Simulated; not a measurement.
# AlPH (doublet): correlated methods under varied settings at distance Al1–P2 = 2.917 Å

Aim: run AlPH (doublet) at one geometry under a spread of methods and options, and see what each costs and gives.

Program: an electronic-structure code, Gaussian basis. Level of theory: the settings change from run to run. These are calculated values, not measurements.

24 further runs of the same task are left out: 22 that didn't finish, 2 set aside as unsound or not needed.

## Step 1: The geometry

The geometry derives from a PBE0/def2-TZVP stationary point (not a proven minimum). One bond is set to the value named and the two fragments are kept rigid.

3 atoms, charge 0, spin multiplicity 2.

Atoms are counted from 1 here; the program's logs count them from 0.

Bond lengths: Al1–H3 1.581 Å.

## Step 2: CASCI(1,4)/def2-SVP

Input file in.yaml:

```yaml
crystal:
  periodic: [false, false, false]
  atoms:
    - {symbol: Al, position_ang: [0.000000, 0.000000, 0.445200]}
    - {symbol: P, position_ang: [0.000000, 0.000000, -2.471800]}
    - {symbol: H, position_ang: [0.000000, 0.000000, 2.026600]}
basis:
  gaussian: {orbitals: def2-SVP}
magnetization: {spin_polarized: false, initial_magnetization: 1}
correlation: {active_space: {window: {electrons: 1, orbitals: 4}, fixed_orbitals: true, states: [{multiplicity: 2, weights: [1, 1, 1]}]}}
output: {forces: true}
```

Run with:

```bash
> dft run in.yaml --threads 1 --pin off --events-out ev --progress --plain --max-ram 2393MiB
```

Output:

```text
Functional definition: HF
  name "HF"
  cite "Fock, Z. Phys. 61, 126 (1930) doi:10.1007/BF01340294"
  parent pbe
  exchange = exact_x
  correlation = 0
610 factors; integrals over basis functions are off by at most 1.9e-7 eV
mean field evaluation 1: about -15859.9413 eV, gradient 1.6e1 eV
mean field evaluation 2: about -15859.9426 eV, gradient 1.6e1 eV
mean field evaluation 4: about -15861.6322 eV, gradient 3.6e0 eV
mean field evaluation 8: about -15861.9762 eV, gradient 2.6e-1 eV
mean field evaluation 16: about -15861.9784 eV, gradient 3.6e-1 eV
mean field evaluation 32: about -15857.1312 eV, gradient 1.7e1 eV
mean field evaluation 64: about -15861.8449 eV, gradient 1.9e0 eV
mean field evaluation 96: about -15860.2796 eV, gradient 2.6e0 eV
mean field -15861.97859805 eV, -582.9169618431 hartree, gradient 1.9e-6 eV, S^2 0.750000; 13 other end points of the search recorded, 0 dependent functions left out
reference -15861.97859805 eV, -582.9169618431 hartree; 15, 14 occupied and 26, 27 virtual orbitals, 610 factors
state -15861.97859805 eV, -582.9169618431 hartree
state -15859.60063574 eV, -582.8295733400 hartree
state -15857.35696401 eV, -582.7471199249 hartree
the calculation of the forces begins
Total energy: -15859.64539927 eV, -582.8312183694 hartree
Atom 0 at     0.000000     0.000000     0.445200 Å, force     0.000000     0.000000    -2.006116 eV/Å
Atom 1 at     0.000000     0.000000    -2.471800 Å, force    -0.000000    -0.000000     1.736796 eV/Å
Atom 2 at     0.000000     0.000000     2.026600 Å, force    -0.000000    -0.000000     0.269320 eV/Å
Dipole moment:    -0.000000     0.000000     0.344660 e Å
```

Wall time 1.6 s (1 thread of Arm Neoverse V1, shared host).

From the report: 2 determinants; active occupations (of the averaged states) 0.33, 0.33, 0.33, 0.00.

## Step 3: MRCISD+Q(1,9)/6-31G

Input file in.yaml:

```yaml
crystal:
  periodic: [false, false, false]
  atoms:
    - {symbol: Al, position_ang: [0.000000, 0.000000, 0.445200]}
    - {symbol: P, position_ang: [0.000000, 0.000000, -2.471800]}
    - {symbol: H, position_ang: [0.000000, 0.000000, 2.026600]}
basis:
  gaussian: {orbitals: 6-31G, fitting: {mean_field: def2-universal-jkfit}}
magnetization: {spin_polarized: false, initial_magnetization: 1}
correlation: {method: fic_mrcisd_q, electrons: outside_noble_gas, active_space: {window: {electrons: 1, orbitals: 9}}}
```

Same command.

Output, cut to the lines that bear on the results:

```text
Functional definition: HF
  name "HF"
  cite "Fock, Z. Phys. 61, 126 (1930) doi:10.1007/BF01340294"
  parent pbe
[...]
274 factors; integrals over basis functions are off by at most 9.5e-2 eV
[...]
mean field -15865.94578473 eV, -583.0627532643 hartree, gradient 1.8e-6 eV, S^2 0.750000; 12 other end points of the search recorded, 0 dependent functions left out
reference -15865.94578473 eV, -583.0627532643 hartree; 15, 14 occupied and 13, 14 virtual orbitals, 274 factors
state -15865.94578473 eV, -583.0627532643 hartree
contracted CI cycle   1: correlation 0.00000000 eV, 0.0000000000 hartree, residual 8.42e0 eV
contracted CI cycle   2: correlation -2.07453792 eV, -0.0762378623 hartree, residual 2.12e0 eV
contracted CI cycle   3: correlation -2.31452256 eV, -0.0850571351 hartree, residual 1.07e0 eV
contracted CI cycle   4: correlation -2.38596949 eV, -0.0876827614 hartree, residual 6.59e-1 eV
contracted CI cycle   5: correlation -2.41521036 eV, -0.0887573437 hartree, residual 3.86e-1 eV
contracted CI cycle   6: correlation -2.42291313 eV, -0.0890404154 hartree, residual 1.80e-1 eV
contracted CI cycle   7: correlation -2.42415852 eV, -0.0890861823 hartree, residual 7.20e-2 eV
contracted CI cycle   8: correlation -2.42434355 eV, -0.0890929821 hartree, residual 2.63e-2 eV
contracted CI cycle   9: correlation -2.42436589 eV, -0.0890938031 hartree, residual 9.71e-3 eV
contracted CI cycle  10: correlation -2.42436958 eV, -0.0890939389 hartree, residual 3.11e-3 eV
contracted CI cycle  11: correlation -2.42436997 eV, -0.0890939530 hartree, residual 1.06e-3 eV
contracted CI cycle  12: correlation -2.42437001 eV, -0.0890939547 hartree, residual 4.27e-4 eV
state -15865.94578473 eV, -583.0627532643 hartree; corrected -15868.83902773 eV, -583.1690779838 hartree
WARN: 8 active orbitals are nearly empty or full. The corrections depend on them more than the energy does, and are more stable in an active space without them
Total energy: -15868.83902773 eV, -583.1690779838 hartree
```

Wall time 3.7 s (1 thread of Arm Neoverse V1, shared host); peak memory 0.31 GiB.

From the report: 3 determinants; active occupations 1.00, 0.00, 0.00, 0.00, 0.00, 0.00, 0.00, 0.00, 0.00. The report marks this result as in doubt.

## Step 4: CCSDT/6-31G

Input file in.yaml:

```yaml
crystal:
  periodic: [false, false, false]
  atoms:
    - {symbol: Al, position_ang: [0.000000, 0.000000, 0.445200]}
    - {symbol: P, position_ang: [0.000000, 0.000000, -2.471800]}
    - {symbol: H, position_ang: [0.000000, 0.000000, 2.026600]}
basis:
  gaussian: {orbitals: 6-31G}
magnetization: {spin_polarized: false, initial_magnetization: 1}
hamiltonian: {xc: {name: B3LYP}}
correlation: {method: ccsdt, electrons: outside_noble_gas, diis_vectors: 2}
output: {forces: true}
```

Same command.

Output, cut to the lines that bear on the results:

```text
Functional definition: B3LYP
  name "B3LYP"
  cite "Stephens, Devlin, Chabalowski & Frisch, J. Phys. Chem. 98, 11623 (1994) doi:10.1021/j100096a001"
  cite "Becke, Phys. Rev. A 38, 3098 (1988) doi:10.1103/PhysRevA.38.3098"
  cite "Lee, Yang & Parr, Phys. Rev. B 37, 785 (1988) doi:10.1103/PhysRevB.37.785"
  cite "Vosko, Wilk & Nusair, Can. J. Phys. 58, 1200 (1980) doi:10.1139/p80-159"
[...]
545 factors; integrals over basis functions are off by at most 7.8e-8 eV
[...]
mean field -15897.88757580 eV, -584.2365924354 hartree, gradient 1.4e-7 eV, S^2 0.750000; 5 other end points of the search recorded, 0 dependent functions left out
[...]
unrestricted determinant -15866.19230076 eV, -583.0718125614 hartree, S^2 1.5637
10 core orbitals not correlated: weight in the atoms' cores, before any rotation towards them, 1.000 or more for the frozen orbitals, at most 0.000 for the correlated occupied ones
reference -15865.39302682 eV, -583.0424397860 hartree; 5, 4 occupied and 13, 14 virtual orbitals, 545 factors
second order -2.50986092 eV of doubles, -0.27137066 eV of singles
cycle   1  -2.73087056 eV  change    4.3e-2 eV  update   1.6e-1
[...]
cycle   4  -3.40283449 eV  change   -3.4e-7 eV  update   2.0e-7
[...]
Total energy: -15868.79586131 eV, -583.1674916471 hartree
Atom 0 at     0.000000     0.000000     0.445200 Å, force    -0.000000     0.000000    -2.954499 eV/Å
Atom 1 at     0.000000     0.000000    -2.471800 Å, force     0.000000    -0.000000     2.208972 eV/Å
Atom 2 at     0.000000     0.000000     2.026600 Å, force     0.000000    -0.000000     0.745527 eV/Å
Dipole moment:    -0.000000    -0.000000     0.467267 e Å
```

Wall time 13 s (1 thread of Arm Neoverse V1, shared host).

From the report: correlation -3.4028 eV; T1 0.059; largest double amplitude 0.19. The orbitals are Kohn-Sham ones, so correlation energy and T1 don't compare with those on Hartree-Fock orbitals.

## Step 5: The runs in one table

Where basis and cores are those of an earlier FCI/6-31G run (-15868.9126 eV), and the state is the same kind, the miss against it is given. † marks a result that the program doubts.

```
                                       level         correlated  functions  energy (eV)  from FCI (meV)   time
CASCI(1,4)/def2-SVP (mean of several states)                            41  -15859.6454                  1.6 s
                       MRCISD+Q(1,9)/6-31G †  outside noble gas         28  -15868.8390            73.5  3.7 s
             CCSDT/6-31G (on B3LYP orbitals)  outside noble gas         28  -15868.7959           116.7   13 s
```

## Step 6: Results

```
quantity                                                value
    runs                                                    3
quickest  CASCI(1,4)/def2-SVP (mean of several states), 1.6 s
 slowest                CCSDT/6-31G (on B3LYP orbitals), 13 s
```

**Reading.** Total energies in different bases, with other cores or another treatment of relativity can't be set against each other. CCSDT/6-31G (on B3LYP orbitals) took 8 times as long as CASCI(1,4)/def2-SVP (mean of several states); the jobs differ in more than the method. Among the correlated runs with a miss given, it spans +74 to +117 meV. Cores frozen from Kohn-Sham orbitals shift the total energy.
